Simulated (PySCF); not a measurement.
PySCF input (M06-2X/def2-TZVPD):

```python
from pyscf import gto, scf, dft

mol = gto.M(
    atom='''
    C    -0.55605097    0.18033122    0.03102555
    N     0.60071743   -0.32134114   -0.04481058
    H    -1.42101256   -0.48252082   -0.00491200
    H    -0.76996694    1.24934935    0.13218350
    H     1.32226330    0.40057215    0.00024922
    ''',
    basis='def2-tzvpd',
    charge=1,
    spin=1,
    verbose=4,
)

mf = dft.UKS(mol, xc='m062x').density_fit(auxbasis='def2-universal-jkfit')
mf.grids.level = 4
mf.conv_tol = 1e-9
mf.max_cycle = 100
mf.max_memory = 1500
mf.kernel()
if not mf.converged:
    mf = mf.newton()
    mf.kernel(mf.make_rdm1())
for _ in range(2):
    mo, _, stable, _ = mf.stability(return_status=True)
    if stable:
        break
    mf.kernel(mf.make_rdm1(mo, mf.mo_occ))
mf.analyze()
```

Output:

```
PySCF version 2.14.0

[INPUT] verbose = 4
[INPUT] num. atoms = 5
[INPUT] num. electrons = 15
[INPUT] charge = 1
[INPUT] spin (= nelec alpha-beta = 2S) = 1
[INPUT] symmetry False subgroup None
[INPUT] Mole.unit = angstrom
[INPUT] Symbol           X                Y                Z      unit          X                Y                Z       unit  Magmom
[INPUT]  1 C     -0.556050970000   0.180331220000   0.031025550000 AA   -1.050784044599   0.340776617509   0.058629792364 Bohr   0.0
[INPUT]  2 N      0.600717430000  -0.321341140000  -0.044810580000 AA    1.135191420953  -0.607246747156  -0.084679723683 Bohr   0.0
[INPUT]  3 H     -1.421012560000  -0.482520820000  -0.004912000000 AA   -2.685324557967  -0.911832199201  -0.009282334724 Bohr   0.0
[INPUT]  4 H     -0.769966940000   1.249349350000   0.132183500000 AA   -1.455026641569   2.360928105403   0.249790613186 Bohr   0.0
[INPUT]  5 H      1.322263300000   0.400572150000   0.000249220000 AA    2.498715501564   0.756971656628   0.000470957545 Bohr   0.0

nuclear repulsion = 33.010925090666
number of shells = 41
number of NR pGTOs = 137
number of NR cGTOs = 101
basis = def2-tzvpd
ecp = {}

******** <class 'pyscf.df.df_jk.DFUKS'> ********
method = DFUKS
initial guess = minao
damping factor = 0
level_shift factor = 0
DIIS = <class 'pyscf.scf.diis.CDIIS'>
diis_start_cycle = 1
diis_space = 8
diis_damp = 0
SCF conv_tol = 1e-09
SCF conv_tol_grad = None
SCF max_cycles = 100
direct_scf = False
number electrons alpha = 8  beta = 7
XC library pyscf.dft.libxc version 7.1.2
    S. Lehtola, C. Steigemann, M. J. T. Oliveira, and M. A. L. Marques,  SoftwareX 7, 1–5 (2018)
XC functionals = m062x
    Y. Zhao and D. G. Truhlar,  Theor. Chem. Acc. 120, 215 (2008)
    Y. Zhao and D. G. Truhlar,  Theor. Chem. Acc. 120, 215 (2008)
radial grids:
    Treutler-Ahlrichs [JCP 102, 346 (1995); DOI:10.1063/1.469408] (M4) radial grids

becke partition: Becke, JCP 88, 2547 (1988); DOI:10.1063/1.454033
pruning grids: <function nwchem_prune>
grids dens level: 4
symmetrized grids: False
atomic radii adjust function: <function treutler_atomic_radii_adjust>
small_rho_cutoff = 0
Set gradient conv threshold to 3.16228e-05
tot grids = 103608
******** <class 'pyscf.df.df.DF'> ********
auxbasis = def2-universal-jkfit
init E= -94.7148464050853
  alpha nocc = 8  HOMO = -0.304224538385576  LUMO = -0.0609580171882129
  beta  nocc = 7  HOMO = -0.381617826699767  LUMO = -0.304224538385576

WARN: HOMO -0.304224538385576 >= LUMO -0.304224538385576
[...]
  beta  nocc = 7  HOMO = -0.728415271170554  LUMO = -0.434411593270511
  HOMO = -0.728415271171  LUMO = -0.434411593271  gap/eV = 8.00025
Extra cycle  E= -94.2268483730793  delta_E= -3.27e-11  |g|= 3.77e-06  |ddm|= 7.16e-06
converged SCF energy = -94.2268483730793  <S^2> = 0.76530162  2S+1 = 2.0152435
uhf_internal: lowest eigs of H = [0.11786851 0.28466342 0.31259697]
<class 'pyscf.df.df_jk.DFUKS'> wavefunction is stable in the internal stability analysis
**** SCF Summaries ****
Total Energy =                         -94.226848373079292
Nuclear Repulsion Energy =              33.010925090665971
One-electron Energy =                 -186.695409217009569
Two-electron Energy =                   59.457635753264292
Two-electron Coulomb Energy =           72.482308577552999
DFT Exchange-Correlation Energy =      -13.024672824288706
HOMO-LUMO gap [eV] =                     8.000247570637830
**** MO energy ****
                             alpha | beta                alpha | beta
MO #1   energy= -15.157376549106   | -15.1428120672451  occ= 1 | 1
MO #2   energy= -10.9175076987066  | -10.9180753438029  occ= 1 | 1
MO #3   energy= -1.38434629374959  | -1.34513826981063  occ= 1 | 1
MO #4   energy= -1.04227441559736  | -1.01718914053131  occ= 1 | 1
MO #5   energy= -0.926884743775616 | -0.887299101997179 occ= 1 | 1
MO #6   energy= -0.853823284753538 | -0.798329325547655 occ= 1 | 1
MO #7   energy= -0.756037414373727 | -0.728415271170554 occ= 1 | 1
MO #8   energy= -0.730151759359966 | -0.434411593270511 occ= 1 | 0
MO #9   energy= -0.289503857718138 | -0.280800984804763 occ= 0 | 0
MO #10  energy= -0.176839097907255 | -0.174706018569694 occ= 0 | 0
MO #11  energy= -0.137174608075947 | -0.136304075026385 occ= 0 | 0
MO #12  energy= -0.111231507858531 | -0.112315018127495 occ= 0 | 0
MO #13  energy= -0.0747394188179301 | -0.0731807896299357 occ= 0 | 0
MO #14  energy= -0.0635008267487369 | -0.0622553898908464 occ= 0 | 0
MO #15  energy= -0.0574585823222619 | -0.0555639702055642 occ= 0 | 0
MO #16  energy= -0.0411661864628847 | -0.0308069440719612 occ= 0 | 0
MO #17  energy= -0.0223184507892235 | -0.0230022071533398 occ= 0 | 0
MO #18  energy= 0.0115408284552521 | 0.0172707646089629 occ= 0 | 0
MO #19  energy= 0.0181230347986821 | 0.0187402535979834 occ= 0 | 0
MO #20  energy= 0.0397908397788895 | 0.036630609601145  occ= 0 | 0
MO #21  energy= 0.0474175385770303 | 0.0518290538955119 occ= 0 | 0
MO #22  energy= 0.0800266495450304 | 0.0789387904331783 occ= 0 | 0
MO #23  energy= 0.0820304574366236 | 0.0812461156724863 occ= 0 | 0
MO #24  energy= 0.101983747414648  | 0.106325602722368  occ= 0 | 0
MO #25  energy= 0.110172665339482  | 0.112224134166518  occ= 0 | 0
MO #26  energy= 0.141647976829088  | 0.138720332341551  occ= 0 | 0
MO #27  energy= 0.149456957190731  | 0.149816670314337  occ= 0 | 0
MO #28  energy= 0.160326324614338  | 0.166631708335795  occ= 0 | 0
MO #29  energy= 0.179714001881417  | 0.18467516491574   occ= 0 | 0
MO #30  energy= 0.195037042370118  | 0.19497944170966   occ= 0 | 0
MO #31  energy= 0.227649087294234  | 0.231208322160604  occ= 0 | 0
MO #32  energy= 0.255019268188579  | 0.253513726831697  occ= 0 | 0
MO #33  energy= 0.2661761184999    | 0.255477213691994  occ= 0 | 0
MO #34  energy= 0.272580111256486  | 0.269053602483643  occ= 0 | 0
MO #35  energy= 0.295396429572277  | 0.292339943155871  occ= 0 | 0
MO #36  energy= 0.30617795212915   | 0.292968778913138  occ= 0 | 0
MO #37  energy= 0.324712890947698  | 0.318436649953803  occ= 0 | 0
MO #38  energy= 0.425272628715047  | 0.425797161510638  occ= 0 | 0
MO #39  energy= 0.446324492526641  | 0.447378530336333  occ= 0 | 0
MO #40  energy= 0.449263852178675  | 0.449045284867961  occ= 0 | 0
MO #41  energy= 0.483493966253221  | 0.477859281710321  occ= 0 | 0
MO #42  energy= 0.516350163087362  | 0.510709241357336  occ= 0 | 0
MO #43  energy= 0.527639296145625  | 0.528514745240602  occ= 0 | 0
MO #44  energy= 0.556443778381148  | 0.554973836777363  occ= 0 | 0
MO #45  energy= 0.577482656383353  | 0.57526468570137   occ= 0 | 0
MO #46  energy= 0.655659398392679  | 0.654618786891943  occ= 0 | 0
MO #47  energy= 0.680511231113714  | 0.682468084756279  occ= 0 | 0
MO #48  energy= 0.762629543101603  | 0.757519965246267  occ= 0 | 0
MO #49  energy= 0.885814263106441  | 0.888329359586531  occ= 0 | 0
MO #50  energy= 0.901867108156239  | 0.901645501996706  occ= 0 | 0
MO #51  energy= 1.05127069388196   | 1.06539316510876   occ= 0 | 0
MO #52  energy= 1.11421239447295   | 1.12955213707297   occ= 0 | 0
MO #53  energy= 1.2055462669413    | 1.20951576724549   occ= 0 | 0
MO #54  energy= 1.22798400324525   | 1.23581607560629   occ= 0 | 0
MO #55  energy= 1.31727842271599   | 1.31192751720437   occ= 0 | 0
MO #56  energy= 1.39935696556477   | 1.39208778456566   occ= 0 | 0
MO #57  energy= 1.46305352006766   | 1.46199958658051   occ= 0 | 0
MO #58  energy= 1.54354622507666   | 1.53596207376961   occ= 0 | 0
MO #59  energy= 1.58402551746174   | 1.58391671776072   occ= 0 | 0
MO #60  energy= 1.64687134265547   | 1.64185391942892   occ= 0 | 0
MO #61  energy= 1.64721142090523   | 1.646179859619     occ= 0 | 0
MO #62  energy= 1.71145284589356   | 1.71514214431353   occ= 0 | 0
MO #63  energy= 1.82615862951453   | 1.82847600629448   occ= 0 | 0
MO #64  energy= 1.88286530955641   | 1.89230398888201   occ= 0 | 0
MO #65  energy= 1.94128822770082   | 1.94587536761959   occ= 0 | 0
MO #66  energy= 2.00315840096899   | 2.01130995691978   occ= 0 | 0
MO #67  energy= 2.08336691674911   | 2.10709078223422   occ= 0 | 0
MO #68  energy= 2.12463886796757   | 2.14244767187807   occ= 0 | 0
MO #69  energy= 2.17596398200311   | 2.20458244083272   occ= 0 | 0
MO #70  energy= 2.25779270940686   | 2.26220499180323   occ= 0 | 0
MO #71  energy= 2.43191279194786   | 2.42468736061954   occ= 0 | 0
MO #72  energy= 2.52995081796034   | 2.52734829254178   occ= 0 | 0
MO #73  energy= 2.59049021296234   | 2.59976775767418   occ= 0 | 0
MO #74  energy= 2.60416221666935   | 2.61310299013132   occ= 0 | 0
MO #75  energy= 2.72436607796273   | 2.71344525410763   occ= 0 | 0
MO #76  energy= 2.7640112124379    | 2.75618652097418   occ= 0 | 0
MO #77  energy= 2.7881261466819    | 2.78308253088062   occ= 0 | 0
MO #78  energy= 2.79716783125037   | 2.78574646856082   occ= 0 | 0
MO #79  energy= 2.87450995776732   | 2.86599870020973   occ= 0 | 0
MO #80  energy= 2.97617041526612   | 2.96992889310849   occ= 0 | 0
MO #81  energy= 3.00607837567441   | 2.9984834906736    occ= 0 | 0
MO #82  energy= 3.16462530250167   | 3.16638371791092   occ= 0 | 0
MO #83  energy= 3.2740836477116    | 3.26864626535115   occ= 0 | 0
MO #84  energy= 3.34106258273123   | 3.34131033824069   occ= 0 | 0
MO #85  energy= 3.49383556671291   | 3.49399621857487   occ= 0 | 0
MO #86  energy= 3.81719382272473   | 3.85038761350808   occ= 0 | 0
MO #87  energy= 3.86256191788622   | 3.85788974501525   occ= 0 | 0
MO #88  energy= 3.87950390609088   | 3.87971565013752   occ= 0 | 0
MO #89  energy= 4.08866104573709   | 4.10519386619329   occ= 0 | 0
MO #90  energy= 4.33006450284062   | 4.40053192651589   occ= 0 | 0
MO #91  energy= 4.39445031198433   | 4.41984280337284   occ= 0 | 0
MO #92  energy= 4.45208971675321   | 4.4899543920836    occ= 0 | 0
MO #93  energy= 4.45571334094403   | 4.5496091173563    occ= 0 | 0
MO #94  energy= 4.71013234054021   | 4.77050656864559   occ= 0 | 0
MO #95  energy= 4.83665703566614   | 4.86743920671988   occ= 0 | 0
MO #96  energy= 4.87282510594956   | 4.87464875180229   occ= 0 | 0
MO #97  energy= 4.95714124293864   | 4.99267808893735   occ= 0 | 0
MO #98  energy= 5.08332620493452   | 5.11077101575353   occ= 0 | 0
MO #99  energy= 5.39024136648148   | 5.41291234231288   occ= 0 | 0
MO #100 energy= 22.3323201725737   | 22.3294500738927   occ= 0 | 0
MO #101 energy= 31.923137624918    | 31.9308056476109   occ= 0 | 0

To work with the spin densities directly, `use mulliken_meta_spin()` only printing them here.

[...]
```

This state (charge 1, doublet) is run at the relaxed geometry of the species with charge 0 and multiplicity 1.
